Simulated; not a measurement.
**BH4O (doublet): correlated methods under varied settings at distance B1–H4 along a hydrogen transfer = 1.535 Å**

What do other methods and options give for BH4O (doublet) at this geometry, and how long do they take?

The runs use an electronic-structure code, Gaussian basis; the settings change from run to run.

5 further runs of the same task are left out: 1 for a mislabelled method, 2 that didn't finish, 2 set aside as unsound or not needed.

### Step 1. The system

The geometry derives from fragments relaxed apart (PBE0/def2-TZVP) and kept rigid, so it is no stationary point. A hydrogen atom is moved between rigid fragments.

6 atoms, charge 0, spin multiplicity 2.

Atoms are counted from 1 here; the program's logs count them from 0.

Bond lengths: B1–H2 1.193 Å, B1–H3 1.193 Å, H4–O5 0.990 Å, O5–H6 0.973 Å. Angles: H2–B1–H3 120.0°, H4–O5–H6 105.0°.

As a file:

```xyz
6
charge 0, multiplicity 2
B    -1.4118    0.0307    0.0000
H    -2.0085    1.0643    0.0000
H    -2.0085   -1.0029    0.0000
H     0.1232    0.0307    0.0000
O     1.1132    0.0307    0.0000
H     1.3651   -0.9092    0.0000
```

### Step 2. CCSD(T) on UHF/6-31G

in.yaml reads:

```yaml
crystal:
  periodic: [false, false, false]
  atoms:
    - {symbol: B, position_ang: [-1.411757, 0.030718, 0.000000]}
    - {symbol: H, position_ang: [-2.008490, 1.064290, 0.000000]}
    - {symbol: H, position_ang: [-2.008491, -1.002853, 0.000000]}
    - {symbol: H, position_ang: [0.123243, 0.030718, 0.000000]}
    - {symbol: O, position_ang: [1.113243, 0.030718, 0.000000]}
    - {symbol: H, position_ang: [1.365102, -0.909232, 0.000000]}
basis:
  gaussian: {orbitals: 6-31G}
magnetization: {spin_polarized: true, initial_magnetization: 1}
correlation: {method: ccsd_t, electrons: valence, diis_vectors: 4}
scf: {lower_state_search: light}
output: {forces: true}
```

The run is started by

```console
> dft run in.yaml --threads 1 --pin off --events-out ev --progress --plain --max-ram 2393MiB
```

Standard output, shortened:

```text
Functional definition: HF
  name "HF"
  cite "Fock, Z. Phys. 61, 126 (1930) doi:10.1007/BF01340294"
  parent pbe
[...]
329 factors; integrals over basis functions are off by at most 2.8e-4 eV
[...]
mean field -2767.31629739 eV, -101.6969981747 hartree, gradient 6.3e-6 eV, S^2 0.761242; 1 other end points of the search recorded, 0 dependent functions left out
determinant -2767.31629739 eV, -101.6969981747 hartree, with singles and doubles -2772.61989398 eV, -101.8919017547 hartree
determinant -2765.61286421 eV, -101.6343981601 hartree, with singles and doubles -2771.15218388 eV, -101.8379644031 hartree
2 core orbitals not correlated: weight in the atoms' cores, before any rotation towards them, 1.000 or more for the frozen orbitals, at most 0.000 for the correlated occupied ones
reference -2767.31629739 eV, -101.6969981747 hartree; 7, 6 occupied and 17, 18 virtual orbitals, 329 factors
second order -4.73596493 eV of doubles, -0.00000000 eV of singles
cycle   1  -5.30337884 eV  change    2.2e-4 eV  update   8.3e-4
[...]
cycle   9  -5.30336634 eV  change    2.1e-6 eV  update   5.5e-7
perturbative correction -0.06492365 eV, -0.0023859002 hartree
[...]
Total energy: -2772.68458739 eV, -101.8942791933 hartree
Atom 0 at    -1.411757     0.030718     0.000000 Å, force    -2.089318    -0.002500     0.000000 eV/Å
Atom 1 at    -2.008490     1.064290     0.000000 Å, force     0.169159     0.374545     0.000000 eV/Å
Atom 2 at    -2.008491    -1.002853     0.000000 Å, force     0.112899    -0.412991    -0.000000 eV/Å
Atom 3 at     0.123243     0.030718     0.000000 Å, force    -0.531644     0.413196     0.000000 eV/Å
Atom 4 at     1.113243     0.030718     0.000000 Å, force     1.861791     0.054893    -0.000000 eV/Å
Atom 5 at     1.365102    -0.909232     0.000000 Å, force     0.477113    -0.427143    -0.000000 eV/Å
Dipole moment:    -0.368037    -0.373344    -0.000000 e Å
```

It took 1 s on 1 thread of Intel Xeon Platinum 8488C, shared host.

From the report: ⟨S²⟩ of the determinant 0.761 (pure doublet: 0.75); correlation -5.3683 eV; T1 0.013; largest double amplitude 0.05.

### Step 3. BCCD/def2-SVP

in.yaml, as its differences from that of step 2:

```diff
@@ -10,6 +10,5 @@
 basis:
-  gaussian: {orbitals: 6-31G}
+  gaussian: {orbitals: def2-SVP}
 magnetization: {spin_polarized: true, initial_magnetization: 1}
-correlation: {method: ccsd_t, electrons: valence, diis_vectors: 4}
-scf: {lower_state_search: light}
-output: {forces: true}
+hamiltonian: {xc: {name: r2SCAN}}
+correlation: {method: bccd, electrons: outside_noble_gas, diis_vectors: 4}
```

Launched as before.

Standard output, shortened:

```text
Functional definition: r2SCAN
  name "r2SCAN"
  cite "Furness, Kaplan, Ning, Perdew & Sun, J. Phys. Chem. Lett. 11, 8208 (2020) doi:10.1021/acs.jpclett.0c02405"
  cite "Furness, Kaplan, Ning, Perdew & Sun, J. Phys. Chem. Lett. 11, 9248 (2020) doi:10.1021/acs.jpclett.0c03077"
  parent r2scan
[...]
483 factors; integrals over basis functions are off by at most 1.5e-3 eV
[...]
mean field -2780.92260128 eV, -102.1970206202 hartree, gradient 2.9e-6 eV, S^2 0.755085; 2 other end points of the search recorded, 0 dependent functions left out
2 core orbitals not correlated: weight in the atoms' cores, before any rotation towards them, 1.000 or more for the frozen orbitals, at most 0.000 for the correlated occupied ones
reference -2766.04363892 eV, -101.6502288387 hartree; 7, 6 occupied and 39, 40 virtual orbitals, 483 factors
second order -7.91366545 eV of doubles, -0.24070061 eV of singles
cycle   1  -8.36954118 eV  change   -2.2e-1 eV  update   7.6e-2
[...]
cycle  12  -8.66607693 eV  change   -5.3e-6 eV  update   5.0e-6
Total energy: -2774.70971585 eV, -101.9687012918 hartree
```

Run time: 3.1 s. Hardware: 1 thread of Intel Xeon Platinum 8488C, shared host.

From the report: ⟨S²⟩ of the determinant 0.755 (pure doublet: 0.75); correlation -8.6661 eV; largest double amplitude 0.03.

### Step 4. HF/cc-pVDZ

in.yaml, as its differences from that of step 3:

```diff
@@ -10,5 +10,6 @@
 basis:
-  gaussian: {orbitals: def2-SVP}
-magnetization: {spin_polarized: true, initial_magnetization: 1}
-hamiltonian: {xc: {name: r2SCAN}}
-correlation: {method: bccd, electrons: outside_noble_gas, diis_vectors: 4}
+  gaussian: {orbitals: cc-pVDZ}
+magnetization: {spin_polarized: false, initial_magnetization: 1}
+hamiltonian: {xc: hf}
+scf: {lower_state_search: off}
+output: {orbitals: {seedname: orbitals}}
```

The command is unchanged.

Standard output:

```text
Functional definition: HF
  name "HF"
  cite "Fock, Z. Phys. 61, 126 (1930) doi:10.1007/BF01340294"
  parent pbe
  exchange = exact_x
  correlation = 0
these checks for a lower state are left out or cut short: stability, starts, cluster_reference, orbital_swaps, neighbouring_geometries, increment
433 factors; integrals over basis functions are off by at most 1.4e-3 eV
mean field evaluation 1: about -2766.0619 eV, gradient 3.2e1 eV
mean field evaluation 2: about -2766.0893 eV, gradient 3.2e1 eV
mean field evaluation 4: about -2768.6373 eV, gradient 2.7e0 eV
mean field evaluation 8: about -2768.6930 eV, gradient 1.9e-1 eV
mean field -2768.69347438 eV, -101.7476084956 hartree, gradient 9.7e-6 eV, S^2 0.750000; 0 other end points of the search recorded, 0 dependent functions left out
reference -2768.69347438 eV, -101.7476084956 hartree; 9, 8 occupied and 39, 40 virtual orbitals, 433 factors
Total energy: -2768.69347438 eV, -101.7476084956 hartree
Checks for a lower state left out: stability, starts, cluster_reference, orbital_swaps, neighbouring_geometries, increment
```

Run time: 0.15 s. Hardware: 1 thread of Intel Xeon Platinum 8488C, shared host.

### Step 5. BCCD(T) on UHF/cc-pVDZ

in.yaml, as its differences from that of step 4:

```diff
@@ -11,5 +11,5 @@
   gaussian: {orbitals: cc-pVDZ}
-magnetization: {spin_polarized: false, initial_magnetization: 1}
-hamiltonian: {xc: hf}
-scf: {lower_state_search: off}
-output: {orbitals: {seedname: orbitals}}
+magnetization: {spin_polarized: true, initial_magnetization: 1}
+correlation: {method: bccd_t, electrons: outside_noble_gas}
+accuracy: high
+output: {forces: true}
```

Launched as before.

Standard output, shortened:

```text
Functional definition: HF
  name "HF"
  cite "Fock, Z. Phys. 61, 126 (1930) doi:10.1007/BF01340294"
  parent pbe
[...]
1015 factors; integrals over basis functions are off by at most 3.6e-9 eV
[...]
mean field -2768.80261289 eV, -101.7516192620 hartree, gradient 2.5e-8 eV, S^2 0.760850; 1 other end points of the search recorded, 0 dependent functions left out
determinant -2768.80261289 eV, -101.7516192620 hartree, with singles and doubles -2777.20403597 eV, -102.0603658654 hartree
determinant -2767.10879177 eV, -101.6893724840 hartree, with singles and doubles -2775.69522065 eV, -102.0049179250 hartree
2 core orbitals not correlated: weight in the atoms' cores, before any rotation towards them, 1.000 or more for the frozen orbitals, at most 0.000 for the correlated occupied ones
reference -2768.80261289 eV, -101.7516192620 hartree; 7, 6 occupied and 39, 40 virtual orbitals, 1015 factors
second order -7.61003690 eV of doubles, -0.00000000 eV of singles
cycle   1  -8.38913013 eV  change    1.2e-2 eV  update   5.2e-3
[...]
cycle  21  -8.38906716 eV  change  -4.7e-10 eV  update  6.5e-10
perturbative correction -0.16746049 eV, -0.0061540594 hartree
[...]
Total energy: -2777.35914055 eV, -102.0660658534 hartree
Atom 0 at    -1.411757     0.030718     0.000000 Å, force    -1.765223    -0.023197    -0.000000 eV/Å
Atom 1 at    -2.008490     1.064290     0.000000 Å, force     0.103514     0.492747     0.000000 eV/Å
Atom 2 at    -2.008491    -1.002853     0.000000 Å, force     0.086899    -0.517338     0.000000 eV/Å
Atom 3 at     0.123243     0.030718     0.000000 Å, force     0.041238    -0.139298    -0.000000 eV/Å
Atom 4 at     1.113243     0.030718     0.000000 Å, force     1.845987     0.037855     0.000000 eV/Å
Atom 5 at     1.365102    -0.909232     0.000000 Å, force    -0.312415     0.149231    -0.000000 eV/Å
Dipole moment:    -0.269373    -0.295602     0.000000 e Å
```

Run time: 16 s. Hardware: 1 thread of Intel Xeon Platinum 8488C, shared host; peak memory 0.46 GiB.

From the report: ⟨S²⟩ of the determinant 0.761 (pure doublet: 0.75); correlation -8.5565 eV; largest double amplitude 0.05.

### Step 6. The runs in one table

Where basis and cores are those of an earlier UCCSDT(Q)/cc-pVDZ run (-2777.3940 eV), and the state is the same kind, the miss against it is given.

```tsv
level	correlated	functions	energy (eV)	from UCCSDT(Q) (meV)	time
CCSD(T) on UHF/6-31G	valence	26	-2772.6846		1 s
BCCD/def2-SVP (on r2SCAN orbitals)	outside noble gas	48	-2774.7097		3.1 s
HF/cc-pVDZ		48	-2768.6935	8700.6	0.15 s
BCCD(T) on UHF/cc-pVDZ	outside noble gas	48	-2777.3591	34.9	16 s
```

### Step 7. Outcome

```
quantity                         value
    runs                             4
quickest            HF/cc-pVDZ, 0.15 s
 slowest  BCCD(T) on UHF/cc-pVDZ, 16 s
```

**Reading.** Total energies in different bases, with other cores or another treatment of relativity can't be set against each other. BCCD(T) on UHF/cc-pVDZ took 110 times as long as HF/cc-pVDZ; the jobs differ in more than the method. Hartree-Fock, CASSCF and CASCI lack dynamic correlation by design.
